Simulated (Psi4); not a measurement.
# C4H6 (methylenecyclopropane): HF/def2-SVP

What is the energy change on altering one bond length of C4H6 (methylenecyclopropane) at HF/def2-SVP? 

The results are computed with Psi4 1.11.

2 further runs of the same task are left out: 2 set aside as unsound or not needed.

**The experiment to reproduce.**

NIST CCCBDB quotes, for the gas: dipole moment 0.4 D.

How close the calculation comes is told below.

### Step 1. The structure to begin with

C4H6 has 10 atoms, charge 0, and is taken as a singlet. SMILES: `C=C1CC1`. The coordinates come from a PBE0-D4/def2-TZVP relaxation.

Bond lengths: C1–C2 1.314 Å, C2–C3 1.458 Å, C2–C4 1.458 Å, C3–C4 1.528 Å, C1–H5 1.085 Å, C1–H6 1.085 Å, C3–H7 1.085 Å, C3–H8 1.085 Å, C4–H9 1.085 Å, C4–H10 1.085 Å. Some angles: C1–C2–C3 148.4°, C1–C2–C4 148.4°, C3–C2–C4 63.2°, C2–C3–C4 58.4°, C2–C4–C3 58.4°, C2–C1–H5 121.2°, C2–C1–H6 121.2°, C2–C3–H7 118.7°, C2–C3–H8 118.7°, C4–C3–H7 117.7°.

### Step 2. A single-point energy at HF/def2-SVP

Contents of input.json:

```json
{
  "schema_name": "qcschema_input",
  "schema_version": 1,
  "molecule": {
    "schema_name": "qcschema_molecule",
    "schema_version": 2,
    "symbols": ["C", "C", "C", "C", "H", "H", "H", "H", "H", "H"],
    "geometry": [-2.3556381, 1.41599068, -1.56335153, -0.50493482, 0.30405693, -0.33508624, 1.0577364, -1.93608111, 0.02736323, 1.42872744, 0.441629, 1.62276451, -3.37225406, 0.44812965, -3.0573501, -2.92338742, 3.33536661, -1.12070208, 0.23081115, -3.57683581, 0.93847579, 2.48786224, -2.37676524, -1.37500252, 3.10404524, 1.57221434, 1.27467696, 0.84705084, 0.37227605, 3.58819307],
    "molecular_charge": 0,
    "molecular_multiplicity": 1,
    "fix_symmetry": "c1",
    "fix_com": true,
    "fix_orientation": true
  },
  "driver": "energy",
  "model": {
    "method": "scf",
    "basis": "def2-SVP"
  },
  "keywords": {
    "reference": "rhf",
    "puream": true,
    "e_convergence": 1e-09,
    "d_convergence": 1e-08,
    "scf_type": "pk",
    "scf_properties": ["MAYER_INDICES", "MULLIKEN_CHARGES", "DIPOLE"]
  }
}
```

Launch:

```bash
$ psi4 --qcschema input.json -n 1 --memory 2200MB
```

stdout:

```text
[...]
  Running in c1 symmetry.
[...]
  Nuclear repulsion =  109.841328048220618
[...]
  Multiplicity = 1
[...]
  Nalpha       = 15
  Nbeta        = 15
[...]
    Number of basis functions: 86
[...]
   @RHF iter   1:  -154.68674170805531   -3.50057e-01   4.14428e-03 DIIS/ADIIS
[...]
   @RHF iter  11:  -154.77784988831081   -2.26237e-11   4.96909e-09 DIIS
[...]
    Orbital Energies [Eh]
    ---------------------
    Doubly Occupied:
       1A    -11.242781     2A    -11.237330     3A    -11.236843
       4A    -11.228531     5A     -1.147489     6A     -0.967222
       7A     -0.825160     8A     -0.723918     9A     -0.649010
      10A     -0.641479    11A     -0.597315    12A     -0.522160
      13A     -0.441902    14A     -0.425082    15A     -0.364319
[...]
  @RHF Final Energy:  -154.77784988831081
   => Energetics <=
    Nuclear Repulsion Energy =            109.8413280482206176
    One-Electron Energy =                -424.7372754119029992
    Two-Electron Energy =                 160.1180974753715418
    Total Energy =                       -154.7778498883108114
[...]
 Multipole Moments:
 ------------------------------------------------------------------------------------
     Multipole            Electronic (a.u.)      Nuclear  (a.u.)        Total (a.u.)
 ------------------------------------------------------------------------------------
 L = 1.  Multiply by 2.5417464519 to convert [e a0] to [Debye]
 Dipole X            :          1.9790255           -1.8705265            0.1084990
 Dipole Y            :         -1.1932305            1.1279586           -0.0652719
 Dipole Z            :          1.3136632           -1.2415691            0.0720941
 Magnitude           :                                                    0.1457052
[...]
  Mulliken Charges: (a.u.)
   Center  Symbol    Alpha    Beta     Spin     Total
       1     C     3.03817  3.03817  0.00000 -0.07633
       2     C     3.07172  3.07172  0.00000 -0.14345
       3     C     3.03985  3.03985  0.00000 -0.07970
       4     C     3.03982  3.03982  0.00000 -0.07964
       5     H     0.47542  0.47542  0.00000  0.04916
       6     H     0.47542  0.47542  0.00000  0.04917
       7     H     0.46490  0.46490  0.00000  0.07020
       8     H     0.46490  0.46490  0.00000  0.07020
       9     H     0.46490  0.46490  0.00000  0.07020
      10     H     0.46490  0.46490  0.00000  0.07020
[...]
```

The result, in JSON:

```text
{
 "driver": "energy",
 "model": {
  "method": "scf",
  "basis": "def2-SVP"
 },
 "success": true,
 "return_result": -154.7778498883108,
 "properties": {
  "calcinfo_nbasis": 86,
  "calcinfo_nmo": 86,
  "calcinfo_nalpha": 15,
  "calcinfo_nbeta": 15,
  "calcinfo_natom": 10,
  "nuclear_repulsion_energy": 109.84132804822062,
  "return_energy": -154.7778498883108,
  "scf_one_electron_energy": -424.737275411903,
  "scf_two_electron_energy": 160.11809747537154,
  "scf_dipole_moment": [0.10849896370365841, -0.06527188852225607, 0.0720941231102128],
  "scf_total_energy": -154.7778498883108,
  "scf_iterations": 11
 }
}
```

Wall time 3.6 s (1 thread of Intel Xeon 6975P-C (Granite Rapids), shared host); peak memory 0.28 GiB.

### Step 3. The distorted shape: energy and gradient at HF/def2-SVP

Contents of run.py:

```python
import numpy as np
from ase.calculators.psi4 import Psi4
from ase import Atoms

atoms = Atoms(['C', 'C', 'C', 'C', 'H', 'H', 'H', 'H', 'H', 'H'], positions=[
    [-1.115291, 1.009748, -0.971912],
    [-0.135941, 0.421338, -0.321942],
    [0.690989, -0.764092, -0.130142],
    [0.887309, 0.494138, 0.714108],
    [-1.653261, 0.497578, -1.762502],
    [-1.415731, 2.025438, -0.737672],
    [0.122140, -1.892780, 0.496620],
    [1.447779, -0.997292, -0.872242],
    [1.773849, 1.092418, 0.529908],
    [0.579499, 0.457438, 1.754168],
])
calc = Psi4(atoms=atoms, method='scf', basis='def2-SVP', memory='2200MB', num_threads=1, charge=0, multiplicity=1, label='c4h6')
calc.psi4.set_options({'puream': True, 'e_convergence': 1e-09, 'd_convergence': 1e-08, 'scf_type': 'pk'})
atoms.calc = calc

forces = atoms.get_forces()
print(f'energy: {atoms.get_potential_energy():.6f} eV')
print('forces / eV A^-1')
print(np.round(forces, 5))
```

Launch:

```bash
$ python run.py
```

c4h6.dat:

```text
[...]
  Running in c1 symmetry.
[...]
  Nuclear repulsion =  108.714692115461602
[...]
  Multiplicity = 1
[...]
  Nalpha       = 15
  Nbeta        = 15
[...]
    Number of basis functions: 86
[...]
   @RHF iter   1:  -154.63697571282557   -4.69268e-01   4.21022e-03 DIIS/ADIIS
[...]
   @RHF iter  12:  -154.73582812861909   -3.63798e-12   4.56673e-09 DIIS
[...]
    Orbital Energies [Eh]
    ---------------------
    Doubly Occupied:
       1A    -11.267392     2A    -11.245966     3A    -11.240751
       4A    -11.231986     5A     -1.148187     6A     -0.969008
       7A     -0.811596     8A     -0.717767     9A     -0.646952
      10A     -0.624226    11A     -0.597655    12A     -0.491041
      13A     -0.443920    14A     -0.423025    15A     -0.363733
[...]
  @RHF Final Energy:  -154.73582812861909
   => Energetics <=
    Nuclear Repulsion Energy =            108.7146921154616024
    One-Electron Energy =                -422.4546299116086630
    Two-Electron Energy =                 159.0041096675279562
    Total Energy =                       -154.7358281286190902
[...]
 Multipole Moments:
 ------------------------------------------------------------------------------------
     Multipole            Electronic (a.u.)      Nuclear  (a.u.)        Total (a.u.)
 ------------------------------------------------------------------------------------
 L = 1.  Multiply by 2.5417464519 to convert [e a0] to [Debye]
 Dipole X            :         -0.1881299            0.3027902            0.1146603
 Dipole Y            :          0.5237548           -0.4653286            0.0584262
 Dipole Z            :         -0.3596685            0.3939047            0.0342362
 Magnitude           :                                                    0.1331642
[...]
  -Total Gradient:
     Atom            X                  Y                   Z
    ------   -----------------  -----------------  -----------------
       1       -0.001454762052     0.000817926693    -0.000386001241
       2        0.006564101482     0.002196886450     0.002212821898
       3        0.036997543005     0.067851098365    -0.043261369320
       4       -0.000723063206     0.004887788782    -0.002573785752
       5       -0.000195578038    -0.000344124642    -0.001207676076
       6       -0.000638838105     0.000876695361     0.000584052098
       7       -0.041724178780    -0.081263099002     0.046400149961
       8        0.001973737131     0.005317317839    -0.001942034913
       9       -0.000699674601     0.000470131376    -0.000235472923
      10       -0.000099286836    -0.000810621222     0.000409316267
[...]
```

The script printed:

```text
energy: -4210.576351 eV
forces / eV A^-1
[[ 0.07481 -0.04206  0.01985]
 [-0.33754 -0.11297 -0.11379]
 [-1.90249 -3.48904  2.22459]
 [ 0.03718 -0.25134  0.13235]
 [ 0.01006  0.0177   0.0621 ]
 [ 0.03285 -0.04508 -0.03003]
 [ 2.14554  4.17872 -2.38599]
 [-0.10149 -0.27343  0.09986]
 [ 0.03598 -0.02418  0.01211]
 [ 0.00511  0.04168 -0.02105]]
```

Wall time 5.7 s (1 thread of Intel Xeon 6975P-C (Granite Rapids), shared host); peak memory 0.29 GiB.

### Step 4. Outcome

At HF/def2-SVP:

```
                                                         quantity          value
                                        first shape: total energy  -154.77785 Eh
                                       first shape: dipole moment         0.37 D
                                         first shape: HOMO energy       -9.91 eV
                                         first shape: LUMO energy        4.23 eV
                                       first shape: HOMO–LUMO gap       14.14 eV
                                    distorted shape: total energy  -154.73583 Eh
                                   distorted shape: dipole moment         0.34 D
                                     distorted shape: HOMO energy       -9.90 eV
                                     distorted shape: LUMO energy        3.61 eV
                                   distorted shape: HOMO–LUMO gap       13.51 eV
                        distorted shape: largest force on an atom     5.269 eV/Å
energy change with the C3–H7 bond stretched from 1.085 to 1.411 Å       1.143 eV
```

What this shows: With the C3–H7 bond stretched from 1.085 to 1.411 Å the energy rises by 1.14 eV (110 kJ/mol). The first shape isn't relaxed at this level, so the change isn't measured from a minimum. Mulliken charges (first shape) run from -0.14 on C2 to +0.07 on H7. Experiment gives 0.40 D for the dipole moment (NIST CCCBDB), so the computed value is 0.03 D (7 %) too low.
